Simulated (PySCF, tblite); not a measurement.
# I₂: changes of charge

What do calculations give for the changes of charge of I₂ (`II`)?

Programs: tblite 0.8.0 and PySCF 2.14.0, with routines of our own; each step states its level. All values are computed. Atoms count from 0.

4 further runs of the same task are left out: 4 for a known fault of the program.

**What is known from experiment.**

Time-resolved x-ray scattering from vapour at about 373 K and 50 Torr, pumped at 520 nm, gives an I–I separation of $2.3 \pm 0.4$ Å at the start of dissociation, against a known value quoted as 2.666 Å [1]. For the excited B state the same experiment gives an equilibrium separation of $3.7 \pm 0.1$ Å, in line with the range of about 3.6–3.8 Å expected for the vibrational levels involved [1]. This is not the potential minimum, which lies near 3.0 Å. The B-state beat appears at an angular frequency of $11.6 \pm 1.1$ rad/ps [1], or roughly 60 cm$^{-1}$, about half the harmonic wavenumber of that state.

Emission bands from a discharge have a mean spacing of 210 cm$^{-1}$, matching an earlier ground-state vibrational interval [2]. This is an anharmonic spacing, not the harmonic wavenumber; anharmonicity puts even the fundamental about 1 cm$^{-1}$ below the harmonic value.

Two B–X lines, measured against a frequency comb and corrected for pressure and power shifts, have $a_1$ hyperfine components at $576\,280\,542\,700.5$ kHz for P(34) 39-0 and $576\,292\,529\,065.3$ kHz for R(36) 39-0, each known to about 5 kHz [4]. Because they end on $v'=39$, they lie roughly 0.4 eV above the energy between the two potential minima.

Hyperfine fits give the iodine quadrupole coupling as a difference, $\Delta eQq$, B state minus X state:

- R(37) 16-1: $1935.034 \pm 0.002$ MHz [3]
- P(33) 16-1: $1935.059 \pm 0.003$ MHz [3]
- R(101) 17-1: $1933.277 \pm 0.002$ MHz [3]
- P(131) 18-1: $1931.596 \pm 0.003$ MHz [3]
- P(34) 39-0: $1898.753 \pm 0.003$ MHz [4]
- R(36) 39-0: $1898.719 \pm 0.004$ MHz [4]

These belong to different rovibrational levels, so their spread is not experimental scatter. The corresponding difference in the scalar spin–spin constant is $-9.1 \pm 0.2$ kHz for P(34) 39-0 [4].

Sources

[1] "Characterizing dissociative motion in time-resolved x-ray scattering from gas-phase diatomic molecules" (2019, arXiv:1902.01972)
[2] "Description and Analysis of the First Spectrum of Iodine" (1959, doi:10.6028/Jres.063A.001)
[3] "Absolute frequency measurements and hyperfine structures of the molecular iodine transitions at 578 nm" (2016, arXiv:1603.07416)
[4] "Measurement of transition frequencies and hyperfine constants of molecular iodine at 520.2 nm" (2024, arXiv:2409.16522)

This is context; the session makes no direct comparison.

### 1 The starting structure

2 atoms, charge 0, multiplicity 1; geometry from: start built from the parent or by distance geometry.

### 2 Geometry optimisation with GFN2-xTB

Job settings and geometry (Å):

```
{"job": {"kind": "relax", "xc": "GFN2-xTB", "basis": "xTB"}, "charge": 0, "multiplicity": 1}
I      1.393200    -0.006100    -0.005300
I     -1.387700     0.008700    -0.023000
```

On the command line:

```sh
OMP_NUM_THREADS=1 python redox_run.py task.json out
```

This one command runs all jobs of the session in turn.

What it wrote:

```text
step      E/eV     max force
  0    -208.14962    1.287
  1    -208.19134    0.970
  2    -208.22516    0.522
  3    -208.23285    0.108
  4    -208.23325    0.009
```

Along the way:

| step | energy from step 0 (eV) | largest force (eV/Å) |
| --- | --- | --- |
| 0 | 0.0000 | 1.2870 |
| 1 | -0.0417 | 0.9700 |
| 2 | -0.0755 | 0.5220 |
| 3 | -0.0832 | 0.1080 |
| 4 | -0.0836 | 0.0090 |

The bond:

| bond | before (Å) | after (Å) | change (Å) |
| --- | --- | --- | --- |
| I0–I1 | 2.781 | 2.664 | -0.117 |

The end geometry stands in the next job.

### 3 Vibrational analysis with GFN2-xTB

Job settings and geometry (Å):

```
{"job": {"kind": "ir", "xc": "GFN2-xTB", "basis": "xTB"}, "charge": 0, "multiplicity": 1}
I      1.334948    -0.005808    -0.005653
I     -1.329434     0.008344    -0.022644
```

What it wrote:

```text
mode    cm-1     km/mol
  1     252.6      0.00
ZPE 1.511  H(298)-E 11.455  G(298)-E -65.858 kJ/mol  S 259.31 J/(mol K)
```

Which atoms move in the most intense modes:

| cm⁻¹ | km/mol | atoms |
| --- | --- | --- |
| 253 | 0.0 | I1 50 %, I0 50 % |

### 4 Relaxing the molecule at PBE0-D3(BJ)/ma-def2-SVP

Job settings and geometry (Å):

```
{"job": {"xc": "PBE0", "basis": "ma-def2-SVP", "d3": "d3bj", "grid": 1, "kind": "geom"}, "charge": 0, "multiplicity": 1}
I      1.334948    -0.005808    -0.005653
I     -1.329434     0.008344    -0.022644
```

What it wrote:

```text
step   0  E = -595.44055888  max force = 0.004156
step   1  E = -595.44062221  max force = 0.000861
step   2  E = -595.44062161  max force = 0.000119
optimisation converged
```

Run time: 7.1 s. Hardware: 1 thread of Arm Neoverse V1, shared host.

Relaxation path:

| step | energy from step 0 (eV) | largest force component (eV/Å) |
| --- | --- | --- |
| 0 | 0.0000 | 0.2137 |
| 1 | -0.0017 | 0.0443 |
| 2 | -0.0017 | 0.0061 |

The bond:

| bond | before (Å) | after (Å) | change (Å) |
| --- | --- | --- | --- |
| I0–I1 | 2.664 | 2.683 | +0.019 |

The final coordinates are the input of the step that follows.

| at the end point | value |
| --- | --- |
| point group (found at 0.08 Å tolerance) | Dinfh |
| rotational constants (GHz, main isotopes) | 1.106, 1.106 |
| dipole moment (D) | 0.00 |

### 5 Harmonic vibrations (I₂): PBE0-D3(BJ)/ma-def2-SVP

Job settings and geometry (Å):

```
{"job": {"xc": "PBE0", "basis": "ma-def2-SVP", "d3": "d3bj", "grid": 2, "kind": "hessian"}, "charge": 0, "multiplicity": 1}
I      1.343683    -0.024619     0.017238
I     -1.338278     0.027181    -0.045528
```

What it wrote:

```text
coarse grid: 16056 points
cycle   1  E = -593.3762535118  dE = -6.112e+01  |g| = 3.672e+00  |ddm| = 1.223e+01
cycle   2  E = -594.1441749337  dE = -7.679e-01  |g| = 2.482e+00  |ddm| = 9.942e+00
cycle   3  E = -595.3879025051  dE = -1.244e+00  |g| = 3.920e-01  |ddm| = 3.856e+00
cycle   4  E = -595.4330317783  dE = -4.513e-02  |g| = 1.487e-01  |ddm| = 8.351e-01
cycle   5  E = -595.4405554724  dE = -7.524e-03  |g| = 1.540e-02  |ddm| = 1.959e-01
cycle   6  E = -595.4406215181  dE = -6.605e-05  |g| = 5.006e-04  |ddm| = 2.648e-02
cycle   7  E = -595.4406216115  dE = -9.339e-08  |g| = 6.198e-05  |ddm| = 1.225e-03
final grid: 28088 points
cycle   8  E = -595.4405953414  dE = -2.093e-09  |g| = 4.997e-05  |ddm| = 2.775e-04
cycle   9  E = -595.4405953415  dE = -1.012e-10  |g| = 4.594e-05  |ddm| = 1.420e-04
cycle  10  E = -595.4405953421  dE = -6.471e-10  |g| = 2.540e-06  |ddm| = 6.546e-05
cycle  11  E = -595.4405953421  dE = -2.274e-13  |g| = 2.547e-07  |ddm| = 4.180e-06
converged SCF energy = -595.4405953421

mode    cm-1
  1     220.2
ZPE 1.317  H(298)-E 11.384  G(298)-E -66.269 kJ/mol  S 260.45 J/(mol K)
```

It took 17 s on 1 thread of Arm Neoverse V1, shared host; peak memory 0.61 GiB.

Zero-point energy 1.32 kJ/mol (xTB gave 1.51).

### 6 Single point (I₂): wB97X-D3(BJ)/ma-def2-TZVP

Geometry: PBE0-D3(BJ)/ma-def2-SVP.

Job settings and geometry (Å):

```
{"job": {"kind": "sp", "xc": "wB97X", "basis": "ma-def2-TZVP", "d3": "d3bj", "grid": 2}, "charge": 0, "multiplicity": 1}
I      1.343683    -0.024619     0.017238
I     -1.338278     0.027181    -0.045528
```

What it wrote:

```text
coarse grid: 16056 points
cycle   1  E = -593.4586689659  dE = -8.294e+01  |g| = 3.993e+00  |ddm| = 2.685e+01
cycle   2  E = -594.7290507697  dE = -1.270e+00  |g| = 2.912e+00  |ddm| = 8.976e+00
cycle   3  E = -595.6018968321  dE = -8.728e-01  |g| = 2.787e-01  |ddm| = 2.550e+00
cycle   4  E = -595.6083012643  dE = -6.404e-03  |g| = 1.713e-01  |ddm| = 2.562e-01
cycle   5  E = -595.6114278414  dE = -3.127e-03  |g| = 7.314e-03  |ddm| = 8.391e-02
cycle   6  E = -595.6114490506  dE = -2.121e-05  |g| = 1.859e-03  |ddm| = 1.533e-02
cycle   7  E = -595.6114502295  dE = -1.179e-06  |g| = 1.792e-04  |ddm| = 4.515e-03
final grid: 28088 points
cycle   8  E = -595.6114353199  dE = -8.182e-08  |g| = 9.484e-05  |ddm| = 6.760e-04
cycle   9  E = -595.6114353230  dE = -3.012e-09  |g| = 4.017e-05  |ddm| = 1.590e-04
converged SCF energy = -595.6114353230
```

Wall time 2.1 s (1 thread of Arm Neoverse V1, shared host).

### 7 Single point (I2+ (doublet)): wB97X-D3(BJ)/ma-def2-TZVP

Geometry: PBE0-D3(BJ)/ma-def2-SVP, that of another charge or spin state.

Job settings and geometry (Å):

```
{"job": {"kind": "sp", "xc": "wB97X", "basis": "ma-def2-TZVP", "d3": "d3bj", "grid": 2}, "charge": 1, "multiplicity": 2}
I      1.343683    -0.024619     0.017238
I     -1.338278     0.027181    -0.045528
```

What it wrote:

```text
final grid: 28088 points
cycle   1  E = -595.2489299660  dE = -1.779e-02  |g| = 1.045e-01  |ddm| = 4.623e-01
cycle   2  E = -595.2504433478  dE = -1.513e-03  |g| = 8.419e-02  |ddm| = 1.878e-01
cycle   3  E = -595.2519577784  dE = -1.514e-03  |g| = 9.916e-03  |ddm| = 5.722e-02
cycle   4  E = -595.2519905775  dE = -3.280e-05  |g| = 2.772e-03  |ddm| = 9.785e-03
cycle   5  E = -595.2519983127  dE = -7.735e-06  |g| = 5.070e-04  |ddm| = 6.511e-03
cycle   6  E = -595.2519986498  dE = -3.371e-07  |g| = 9.663e-05  |ddm| = 1.151e-03
cycle   7  E = -595.2519986616  dE = -1.183e-08  |g| = 1.896e-05  |ddm| = 2.528e-04
cycle   8  E = -595.2519986621  dE = -4.538e-10  |g| = 2.875e-06  |ddm| = 4.910e-05
converged SCF energy = -595.2519986621
```

Wall time 2.8 s (1 thread of Arm Neoverse V1, shared host).

### 8 Relaxing the molecule with GFN2-xTB

This step treats I2+ (doublet), labelled `I[I+]` (the label fixes atoms and charge, not where charge and spin sit).

Job settings and geometry (Å):

```
{"job": {"kind": "relax", "xc": "GFN2-xTB", "basis": "xTB"}, "charge": 1, "multiplicity": 2}
I      1.359900    -0.030700     0.012000
I     -1.349000     0.035800    -0.068500
```

What it wrote:

```text
step      E/eV     max force
  0    -192.81581    1.164
  1    -192.84865    0.800
  2    -192.86961    0.306
  3    -192.87213    0.049
  4    -192.87221    0.002
```

Along the way:

| step | energy from step 0 (eV) | largest force (eV/Å) |
| --- | --- | --- |
| 0 | 0.0000 | 1.1639 |
| 1 | -0.0328 | 0.7996 |
| 2 | -0.0538 | 0.3062 |
| 3 | -0.0563 | 0.0490 |
| 4 | -0.0564 | 0.0020 |

The bond:

| bond | before (Å) | after (Å) | change (Å) |
| --- | --- | --- | --- |
| I0–I1 | 2.711 | 2.622 | -0.089 |

The final coordinates are the input of the step that follows.

### 9 Harmonic vibrations with GFN2-xTB

Job settings and geometry (Å):

```
{"job": {"kind": "ir", "xc": "GFN2-xTB", "basis": "xTB"}, "charge": 1, "multiplicity": 2}
I      1.315501    -0.029645     0.010636
I     -1.304582     0.034743    -0.067223
```

What it wrote:

```text
mode    cm-1     km/mol
  1     268.4      0.00
ZPE 1.606  H(298)-E 11.493  G(298)-E -67.326 kJ/mol  S 264.36 J/(mol K)
```

The strongest bands and the atoms that carry them (share of the mass-weighted mode):

| cm⁻¹ | km/mol | atoms |
| --- | --- | --- |
| 268 | 0.0 | I1 50 %, I0 50 % |

### 10 Optimising the geometry at PBE0-D3(BJ)/ma-def2-SVP

This step treats I₂+ (doublet), labelled `I[I+]` (the label fixes atoms and charge, not where charge and spin sit).

Job settings and geometry (Å):

```
{"job": {"xc": "PBE0", "basis": "ma-def2-SVP", "d3": "d3bj", "grid": 1, "kind": "geom"}, "charge": 1, "multiplicity": 2}
I      1.315501    -0.029645     0.010636
I     -1.304582     0.034743    -0.067223
```

What it wrote:

```text
step   0  E = -595.08974853  max force = 0.006854
step   1  E = -595.08976705  max force = 0.001148
step   2  E = -595.08978300  max force = 0.001244
step   3  E = -595.08978770  max force = 0.000313
optimisation converged
```

It took 11 s on 1 thread of Arm Neoverse V1, shared host.

Along the way:

| step | energy from step 0 (eV) | largest force component (eV/Å) |
| --- | --- | --- |
| 0 | 0.0000 | 0.3524 |
| 1 | -0.0005 | 0.0590 |
| 2 | -0.0009 | 0.0640 |
| 3 | -0.0011 | 0.0161 |

The bond:

| bond | before (Å) | after (Å) | change (Å) |
| --- | --- | --- | --- |
| I0–I1 | 2.622 | 2.598 | -0.024 |

The end geometry stands in the next job.

| at the end point | value |
| --- | --- |
| point group (found at 0.08 Å tolerance) | Dinfh |
| rotational constants (GHz, main isotopes) | 1.180, 1.180 |
| ⟨S²⟩ | 0.752 |

### 11 Harmonic vibrations (I2+ (doublet), I[I+]): PBE0-D3(BJ)/ma-def2-SVP

Job settings and geometry (Å):

```
{"job": {"xc": "PBE0", "basis": "ma-def2-SVP", "d3": "d3bj", "grid": 2, "kind": "hessian"}, "charge": 1, "multiplicity": 2}
I      1.294419    -0.087893     0.103485
I     -1.283493     0.092991    -0.160072
```

What it wrote:

```text
coarse grid: 16056 points
cycle   1  E = -593.3967032186  dE = -6.112e+01  |g| = 2.476e+00  |ddm| = 8.697e+00
cycle   2  E = -594.4520952814  dE = -1.055e+00  |g| = 1.363e+00  |ddm| = 6.634e+00
cycle   3  E = -595.0677646551  dE = -6.157e-01  |g| = 1.821e-01  |ddm| = 2.001e+00
cycle   4  E = -595.0867266773  dE = -1.896e-02  |g| = 6.676e-02  |ddm| = 3.614e-01
cycle   5  E = -595.0897826090  dE = -3.056e-03  |g| = 3.032e-03  |ddm| = 8.694e-02
cycle   6  E = -595.0897874553  dE = -4.846e-06  |g| = 2.031e-04  |ddm| = 5.824e-03
final grid: 28088 points
cycle   7  E = -595.0898603460  dE = -4.744e-08  |g| = 8.533e-05  |ddm| = 6.509e-04
cycle   8  E = -595.0898603500  dE = -3.996e-09  |g| = 4.013e-05  |ddm| = 1.985e-04
cycle   9  E = -595.0898603507  dE = -7.450e-10  |g| = 7.719e-06  |ddm| = 6.541e-05
cycle  10  E = -595.0898603508  dE = -6.855e-11  |g| = 4.833e-06  |ddm| = 2.142e-05
converged SCF energy = -595.0898603508

mode    cm-1
  1     248.4
ZPE 1.486  H(298)-E 11.445  G(298)-E -67.497 kJ/mol  S 264.77 J/(mol K)
```

It took 24 s on 1 thread of Arm Neoverse V1, shared host; peak memory 0.64 GiB.

Zero-point energy 1.49 kJ/mol (xTB gave 1.61).

### 12 Single point (I2): wB97X-D3(BJ)/ma-def2-TZVP

Geometry: PBE0-D3(BJ)/ma-def2-SVP, that of another charge or spin state.

Job settings and geometry (Å):

```
{"job": {"kind": "sp", "xc": "wB97X", "basis": "ma-def2-TZVP", "d3": "d3bj", "grid": 2}, "charge": 0, "multiplicity": 1}
I      1.294419    -0.087893     0.103485
I     -1.283493     0.092991    -0.160072
```

What it wrote:

```text
coarse grid: 16056 points
cycle   1  E = -593.4460004677  dE = -8.288e+01  |g| = 4.005e+00  |ddm| = 2.687e+01
cycle   2  E = -594.6958588483  dE = -1.250e+00  |g| = 2.951e+00  |ddm| = 9.029e+00
cycle   3  E = -595.6013759685  dE = -9.055e-01  |g| = 2.975e-01  |ddm| = 2.584e+00
cycle   4  E = -595.6089008389  dE = -7.525e-03  |g| = 1.727e-01  |ddm| = 2.690e-01
cycle   5  E = -595.6120644967  dE = -3.164e-03  |g| = 7.353e-03  |ddm| = 8.688e-02
cycle   6  E = -595.6120868167  dE = -2.232e-05  |g| = 1.978e-03  |ddm| = 1.610e-02
cycle   7  E = -595.6120881105  dE = -1.294e-06  |g| = 1.810e-04  |ddm| = 4.850e-03
final grid: 28088 points
cycle   8  E = -595.6121669598  dE = -1.589e-07  |g| = 1.294e-04  |ddm| = 8.840e-04
cycle   9  E = -595.6121669636  dE = -3.776e-09  |g| = 5.732e-05  |ddm| = 1.820e-04
converged SCF energy = -595.6121669636
```

Wall time 2.1 s (1 thread of Arm Neoverse V1, shared host).

### 13 Single point (I2+ (doublet), I[I+]): wB97X-D3(BJ)/ma-def2-TZVP

Geometry: PBE0-D3(BJ)/ma-def2-SVP.

Job settings and geometry (Å):

```
{"job": {"kind": "sp", "xc": "wB97X", "basis": "ma-def2-TZVP", "d3": "d3bj", "grid": 2}, "charge": 1, "multiplicity": 2}
I      1.294419    -0.087893     0.103485
I     -1.283493     0.092991    -0.160072
```

What it wrote:

```text
final grid: 28088 points
cycle   1  E = -595.2537997259  dE = -1.795e-02  |g| = 1.062e-01  |ddm| = 4.670e-01
cycle   2  E = -595.2553347649  dE = -1.535e-03  |g| = 8.646e-02  |ddm| = 1.910e-01
cycle   3  E = -595.2569330259  dE = -1.598e-03  |g| = 9.923e-03  |ddm| = 5.870e-02
cycle   4  E = -595.2569659154  dE = -3.289e-05  |g| = 2.786e-03  |ddm| = 9.893e-03
cycle   5  E = -595.2569736426  dE = -7.727e-06  |g| = 5.150e-04  |ddm| = 6.540e-03
cycle   6  E = -595.2569739812  dE = -3.387e-07  |g| = 9.591e-05  |ddm| = 1.151e-03
cycle   7  E = -595.2569739930  dE = -1.173e-08  |g| = 1.835e-05  |ddm| = 2.566e-04
cycle   8  E = -595.2569739934  dE = -4.314e-10  |g| = 2.731e-06  |ddm| = 4.861e-05
converged SCF energy = -595.2569739934
```

It took 2.9 s on 1 thread of Arm Neoverse V1, shared host.

### 14 Single point (I2− (doublet)): wB97X-D3(BJ)/ma-def2-TZVP

Geometry: PBE0-D3(BJ)/ma-def2-SVP, that of another charge or spin state.

Job settings and geometry (Å):

```
{"job": {"kind": "sp", "xc": "wB97X", "basis": "ma-def2-TZVP", "d3": "d3bj", "grid": 2}, "charge": -1, "multiplicity": 2}
I      1.343683    -0.024619     0.017238
I     -1.338278     0.027181    -0.045528
```

What it wrote:

```text
final grid: 28088 points
cycle   1  E = -595.6726392686  dE = -1.818e-02  |g| = 1.389e-01  |ddm| = 5.831e-01
cycle   2  E = -595.6749726131  dE = -2.333e-03  |g| = 1.286e-01  |ddm| = 3.994e-01
cycle   3  E = -595.6791314245  dE = -4.159e-03  |g| = 1.235e-02  |ddm| = 1.029e-01
cycle   4  E = -595.6791946156  dE = -6.319e-05  |g| = 3.473e-03  |ddm| = 2.985e-02
cycle   5  E = -595.6792167958  dE = -2.218e-05  |g| = 9.496e-04  |ddm| = 3.383e-02
cycle   6  E = -595.6792203005  dE = -3.505e-06  |g| = 2.943e-04  |ddm| = 1.552e-02
cycle   7  E = -595.6792207149  dE = -4.144e-07  |g| = 7.155e-05  |ddm| = 4.816e-03
cycle   8  E = -595.6792207282  dE = -1.330e-08  |g| = 1.009e-05  |ddm| = 6.911e-04
cycle   9  E = -595.6792207284  dE = -2.181e-10  |g| = 1.619e-06  |ddm| = 2.304e-04
converged SCF energy = -595.6792207284
```

Run time: 3.2 s. Hardware: 1 thread of Arm Neoverse V1, shared host.

### 15 Relaxing the molecule with GFN2-xTB

This step treats I2− (doublet), labelled `[I-].[I]` (the label fixes atoms and charge, not where charge and spin sit).

Job settings and geometry (Å):

```
{"job": {"kind": "relax", "xc": "GFN2-xTB", "basis": "xTB"}, "charge": -1, "multiplicity": 2}
I      1.359900    -0.030700     0.012000
I     -1.349000     0.035800    -0.068500
```

What it wrote:

```text
step      E/eV     max force
  0    -213.60116    5.508
  1    -214.26825    3.156
  2    -214.71929    1.298
  3    -214.85081    0.542
  4    -214.88841    0.190
  5    -214.89519    0.051
  6    -214.89581    0.008
```

The steps of the relaxation:

| step | energy from step 0 (eV) | largest force (eV/Å) |
| --- | --- | --- |
| 0 | 0.0000 | 5.5081 |
| 1 | -0.6671 | 3.1564 |
| 2 | -1.1181 | 1.2980 |
| 3 | -1.2497 | 0.5424 |
| 4 | -1.2873 | 0.1902 |
| 5 | -1.2940 | 0.0510 |
| 6 | -1.2947 | 0.0080 |

The bond:

| bond | before (Å) | after (Å) | change (Å) |
| --- | --- | --- | --- |
| I0–I1 | 2.711 | 3.412 | +0.701 |

The final coordinates are the input of the step that follows.

### 16 Harmonic vibrations with GFN2-xTB

Job settings and geometry (Å):

```
{"job": {"kind": "ir", "xc": "GFN2-xTB", "basis": "xTB"}, "charge": -1, "multiplicity": 2}
I      1.709977    -0.039339     0.022359
I     -1.699058     0.044438    -0.078946
```

What it wrote:

```text
mode    cm-1     km/mol
  1      91.8      0.00
ZPE 0.549  H(298)-E 11.196  G(298)-E -70.938 kJ/mol  S 275.48 J/(mol K)
```

Which atoms move in the most intense modes:

| cm⁻¹ | km/mol | atoms |
| --- | --- | --- |
| 92 | 0.0 | I1 50 %, I0 50 % |

### 17 Geometry optimisation at PBE0-D3(BJ)/ma-def2-SVP

This step treats I2− (doublet), labelled `[I-].[I]` (the label fixes atoms and charge, not where charge and spin sit).

Job settings and geometry (Å):

```
{"job": {"xc": "PBE0", "basis": "ma-def2-SVP", "d3": "d3bj", "grid": 1, "kind": "geom"}, "charge": -1, "multiplicity": 2}
I      1.343683    -0.024619     0.017238
I     -1.338278     0.027181    -0.045528
```

What it wrote:

```text
step   0  E = -595.51353187  max force = 0.078738
step   1  E = -595.53431276  max force = 0.035589
step   2  E = -595.54188514  max force = 0.015016
step   3  E = -595.54412163  max force = 0.005507
step   4  E = -595.54455657  max force = 0.001501
step   5  E = -595.54459519  max force = 0.000193
step   6  E = -595.54459762  max force = 0.000149
optimisation converged
```

It took 18 s on 1 thread of Arm Neoverse V1, shared host.

Step by step:

| step | energy from step 0 (eV) | largest force component (eV/Å) |
| --- | --- | --- |
| 0 | 0.0000 | 4.0489 |
| 1 | -0.5655 | 1.8301 |
| 2 | -0.7715 | 0.7722 |
| 3 | -0.8324 | 0.2832 |
| 4 | -0.8442 | 0.0772 |
| 5 | -0.8453 | 0.0099 |
| 6 | -0.8453 | 0.0077 |

The bond:

| bond | before (Å) | after (Å) | change (Å) |
| --- | --- | --- | --- |
| I0–I1 | 2.683 | 3.273 | +0.590 |

The next job starts from the end point, and lists it.

| at the end point | value |
| --- | --- |
| point group (found at 0.08 Å tolerance) | Dinfh |
| rotational constants (GHz, main isotopes) | 0.743, 0.743 |
| ⟨S²⟩ | 0.753 |

### 18 Harmonic vibrations (I2− (doublet), [I-].[I]): PBE0-D3(BJ)/ma-def2-SVP

Job settings and geometry (Å):

```
{"job": {"xc": "PBE0", "basis": "ma-def2-SVP", "d3": "d3bj", "grid": 2, "kind": "hessian"}, "charge": -1, "multiplicity": 2}
I      1.637007    -0.053359     0.050810
I     -1.631602     0.055921    -0.079100
```

What it wrote:

```text
coarse grid: 16056 points
cycle   1  E = -593.0981572553  dE = -6.090e+01  |g| = 2.704e+00  |ddm| = 8.396e+00
cycle   2  E = -592.0697288688  dE =  1.028e+00  |g| = 2.383e+00  |ddm| = 9.931e+00
cycle   3  E = -595.3642417857  dE = -3.295e+00  |g| = 4.727e-01  |ddm| = 7.994e+00
cycle   4  E = -595.5280542415  dE = -1.638e-01  |g| = 1.543e-01  |ddm| = 1.286e+00
cycle   5  E = -595.5434080759  dE = -1.535e-02  |g| = 4.317e-02  |ddm| = 2.788e-01
cycle   6  E = -595.5445840523  dE = -1.176e-03  |g| = 3.792e-03  |ddm| = 7.199e-02
cycle   7  E = -595.5445975088  dE = -1.346e-05  |g| = 3.115e-04  |ddm| = 1.140e-02
cycle   8  E = -595.5445976178  dE = -1.091e-07  |g| = 2.496e-05  |ddm| = 9.899e-04
final grid: 28088 points
cycle   9  E = -595.5446117748  dE = -2.651e-09  |g| = 9.413e-06  |ddm| = 1.610e-04
cycle  10  E = -595.5446117750  dE = -1.020e-10  |g| = 5.368e-06  |ddm| = 2.981e-05
cycle  11  E = -595.5446117750  dE = -2.206e-11  |g| = 1.680e-06  |ddm| = 1.172e-05
converged SCF energy = -595.5446117750

mode    cm-1
  1      98.7
ZPE 0.591  H(298)-E 11.202  G(298)-E -70.655 kJ/mol  S 274.55 J/(mol K)
```

Run time: 21 s. Hardware: 1 thread of Arm Neoverse V1, shared host; peak memory 0.64 GiB.

Zero-point energy 0.59 kJ/mol (xTB gave 0.55).

(Continued in part 2 of 2.)
